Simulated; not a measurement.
# H₆NPSi: single points with varied inputs, part 2 of 2

Gaussian basis; the settings change from run to run. The steps go on from the part before.

**9. wB97X-V/6-31++G****

Options: atoms shaken by 0.15 Å, relativity set to scalar.

in.yaml reads:

```yaml
crystal:
  periodic: [false, false, false]
  atoms:
    - {symbol: N, position_ang: [-1.043968, 0.438633, -1.274003]}
    - {symbol: Si, position_ang: [0.302450, 0.718378, -0.190567]}
    - {symbol: P, position_ang: [0.030006, -1.172013, 1.531940]}
    - {symbol: H, position_ang: [-1.135630, -0.330658, -1.554681]}
    - {symbol: H, position_ang: [-1.019601, 1.237090, -1.519940]}
    - {symbol: H, position_ang: [0.416171, 2.261588, 0.427615]}
    - {symbol: H, position_ang: [1.570558, 0.177120, -0.589372]}
    - {symbol: H, position_ang: [-0.282191, -2.064228, 0.786894]}
    - {symbol: H, position_ang: [1.180806, -1.141713, 2.090631]}
basis:
  gaussian: {orbitals: "6-31++G**"}
hamiltonian: {xc: {name: wB97X-V}, pseudopotentials: {relativity: scalar}}
```

On the command line:

```bash
dft run in.yaml --threads 2 --pin off --events-out ev --progress --plain --max-ram 4352MiB
```

The program printed:

```text
Functional definition: wB97X-V
  name "wB97X-V"
  cite "Mardirossian & Head-Gordon, Phys. Chem. Chem. Phys. 16, 9904 (2014) doi:10.1039/C3CP54374A"
  cite "Becke, J. Chem. Phys. 107, 8554 (1997) doi:10.1063/1.475007"
  cite "Vydrov & Van Voorhis, J. Chem. Phys. 133, 244103 (2010) doi:10.1063/1.3521275"
  parameter omega = 0.3/bohr
  parameter cx = 0.167
  parameter cx1 = 0.603
  parameter cx2 = 1.194
  parameter css0 = 0.556
  parameter css1 = -0.257
  parameter cos0 = 1.219
  parameter cos1 = -1.850
  parameter b = 6.0
  parameter c = 0.01
  exchange = spin_sum(e_x_unif_sr(omega)*poly(b97_u_x, 1 - cx, cx1, cx2)) + cx*exact_x_sr(omega) + exact_x_lr(omega)
  correlation = spin_sum(e_c_pw_same_spin*poly(b97_u_same, css0, css1))
      + integral(e_c_pw_opposite_spin*poly(b97_u_opposite, cos0, cos1)) + vv10(b, c)
1055 factors; their error is unknown
285 factors; integrals over basis functions are off by at most 2.0e-5 eV
mean field evaluation 1: about -18774.4995 eV, gradient 5.5e1 eV
mean field evaluation 2: about -18775.2316 eV, gradient 5.2e1 eV
mean field evaluation 4: about -18780.6314 eV, gradient 8.9e-1 eV
mean field evaluation 8: about -18780.7050 eV, gradient 1.7e-1 eV
mean field evaluation 16: about -18780.7051 eV, gradient 1.1e-5 eV
mean field -18780.70507765 eV, -690.1781815845 hartree, gradient 1.1e-5 eV, S^2 0.000000; 0 other end points of the search recorded, 0 dependent functions left out
reference -18780.70507349 eV, -690.1781814315 hartree; 21, 21 occupied and 80, 80 virtual orbitals, 1055 factors
Total energy: -18780.70507349 eV, -690.1781814315 hartree
Relativity: scalar
```

It took 5.5 s on 2 threads of Arm Neoverse V2, shared host; peak memory 0.39 GiB.

**10. B97M-V/def2-TZVPP**

Set apart from the defaults: relativity set to scalar, high accuracy, the search for lower states set to full.

in.yaml reads:

```yaml
crystal:
  periodic: [false, false, false]
  atoms:
    - {symbol: N, position_ang: [-0.941318, 0.534303, -1.133284]}
    - {symbol: Si, position_ang: [0.347154, 0.495494, 0.002234]}
    - {symbol: P, position_ang: [-0.190470, -0.985447, 1.618683]}
    - {symbol: H, position_ang: [-1.181341, -0.278496, -1.676369]}
    - {symbol: H, position_ang: [-1.141555, 1.382504, -1.636809]}
    - {symbol: H, position_ang: [0.437058, 1.854878, 0.597073]}
    - {symbol: H, position_ang: [1.684160, 0.163081, -0.574552]}
    - {symbol: H, position_ang: [-0.081558, -2.092065, 0.730001]}
    - {symbol: H, position_ang: [1.156371, -1.120553, 2.056024]}
basis:
  gaussian: {orbitals: def2-TZVPP}
hamiltonian: {xc: {name: B97M-V}, pseudopotentials: {relativity: scalar}}
accuracy: high
scf: {lower_state_search: full}
output: {forces: true}
```

Same command.

The program printed:

```text
Functional definition: B97M-V
  name "B97M-V"
  cite "Mardirossian & Head-Gordon, J. Chem. Phys. 142, 074111 (2015) doi:10.1063/1.4907719"
  cite "Becke, J. Chem. Phys. 107, 8554 (1997) doi:10.1063/1.475007"
  cite "Vydrov & Van Voorhis, J. Chem. Phys. 133, 244103 (2010) doi:10.1063/1.3521275"
  # Of w^i u^j: cxij and so on, Table III.
  parameter cx00 = 1.000
  parameter cx01 = 1.308
  parameter cx02 = 1.901
  parameter cx10 = 0.416
  parameter cx11 = 3.070
  parameter css00 = 1.000
  parameter css02 = -1.855
  parameter css10 = -5.668
  parameter css32 = -20.497
  parameter css42 = -20.364
  parameter cos00 = 1.000
  parameter cos01 = 1.573
  parameter cos03 = -6.298
  parameter cos10 = 2.535
  parameter cos32 = -6.427
  parameter b = 6.0
  parameter c = 0.01
  gx(w, u) = cx00 + cx01*u + cx02*u^2 + (cx10 + cx11*u)*w
  gss(w, u) = css00 + css02*u^2 + css10*w + (css32*w^3 + css42*w^4)*u^2
  gos(w, u) = cos00 + cos01*u + cos03*u^3 + cos10*w + cos32*w^3*u^2
  exchange = spin_sum(e_x_unif_s*gx(b97_w, b97_u_x))
  correlation = spin_sum(e_c_pw_mod_same_spin*gss(b97_w, b97_u_same))
      + integral(e_c_pw_mod_opposite_spin*gos(b97_w_opposite, b97_u_opposite)) + vv10(b, c)
3523 factors; integrals over basis functions are off by at most 1.3e-8 eV
mean field evaluation 1: about -18779.7047 eV, gradient 6.1e1 eV
mean field evaluation 2: about -18779.6983 eV, gradient 6.1e1 eV
mean field evaluation 4: about -18786.5299 eV, gradient 1.3e1 eV
mean field evaluation 8: about -18787.0171 eV, gradient 1.1e0 eV
mean field evaluation 16: about -18787.0205 eV, gradient 4.1e-4 eV
mean field -18787.02048858 eV, -690.4102686556 hartree, gradient 1.8e-8 eV, S^2 0.000000; 0 other end points of the search recorded, 0 dependent functions left out
the calculation of the forces begins
reference -18787.02049471 eV, -690.4102688808 hartree; 21, 21 occupied and 178, 178 virtual orbitals, 3523 factors
Total energy: -18787.02049471 eV, -690.4102688808 hartree
Relativity: scalar
Atom 0 at    -0.941318     0.534303    -1.133284 Å, force     0.018785     0.027899     0.015169 eV/Å
Atom 1 at     0.347154     0.495494     0.002234 Å, force    -0.095071    -0.039036    -0.087103 eV/Å
Atom 2 at    -0.190470    -0.985447     1.618683 Å, force     0.017565     0.027989    -0.022715 eV/Å
Atom 3 at    -1.181341    -0.278496    -1.676369 Å, force     0.062288     0.219361     0.076689 eV/Å
Atom 4 at    -1.141555     1.382504    -1.636809 Å, force     0.047394    -0.234129     0.059243 eV/Å
Atom 5 at     0.437058     1.854878     0.597073 Å, force    -0.001747    -0.074580    -0.043893 eV/Å
Atom 6 at     1.684160     0.163081    -0.574552 Å, force    -0.033988     0.034531     0.029624 eV/Å
Atom 7 at    -0.081558    -2.092065     0.730001 Å, force     0.015979     0.037077     0.008177 eV/Å
Atom 8 at     1.156371    -1.120553     2.056024 Å, force    -0.031205     0.000889    -0.035191 eV/Å
Dipole moment:    -0.028243    -0.001457    -0.350387 e Å
```

Wall time 61 s (2 threads of Arm Neoverse V2, shared host); peak memory 1.2 GiB.

Largest force 0.246 eV/Å, dipole 1.69 D.

**11. The runs in one table**

```
               level  charge  multiplicity               geometry  functions  energy (eV)   time
   wPBEh/aug-pcseg-2       0             1                relaxed        284   -18748.816  6.5 s
   BHLYP/aug-cc-pVTZ       0             1                relaxed        284   -18755.302    9 s
      wB97/def2-SVPD       1             2                relaxed        116   -18738.339   23 s
        B3LYP/6-31G*       0             1  relaxed, point charge         65   -18754.731  2.7 s
CAM-B3LYP/cc-pVTZ-DK       0             1                 shaken        182   -18791.260  2.2 s
        wB97/cc-pVDZ       0             3                 shaken         80   -18747.709   16 s
    wB97X/def2-mTZVP       1             2                relaxed         81   -18745.118   46 s
   wB97X-V/6-31++G**       0             1                 shaken        101   -18780.705  5.5 s
   B97M-V/def2-TZVPP       0             1                relaxed        199   -18787.020   61 s
```

**12. Outcome**

This closing draws on all 2 parts.

```
                                         quantity                        value
                                             runs                            9
                                         quickest  CAM-B3LYP/cc-pVTZ-DK, 2.2 s
                                          slowest      B97M-V/def2-TZVPP, 61 s
spread of total energies, same state and geometry                      38.2 eV
                  dipole, same state and geometry               1.69 to 1.70 D
```

What this shows: B97M-V/def2-TZVPP took 27 times as long as CAM-B3LYP/cc-pVTZ-DK. The jobs differ in tasks and options as well as level. The totals spread over 38 eV; they can't be compared across methods or bases. Some of these runs are scalar-relativistic and others not, which shifts the totals of all-electron atoms past neon by eV; core potentials, where a basis has them, take the core out of the total altogether. At the PBE0-D4/def2-TZVP geometry and in the same state, runs without warnings or point charges leave forces up to 0.44 eV/Å (BHLYP/aug-cc-pVTZ).
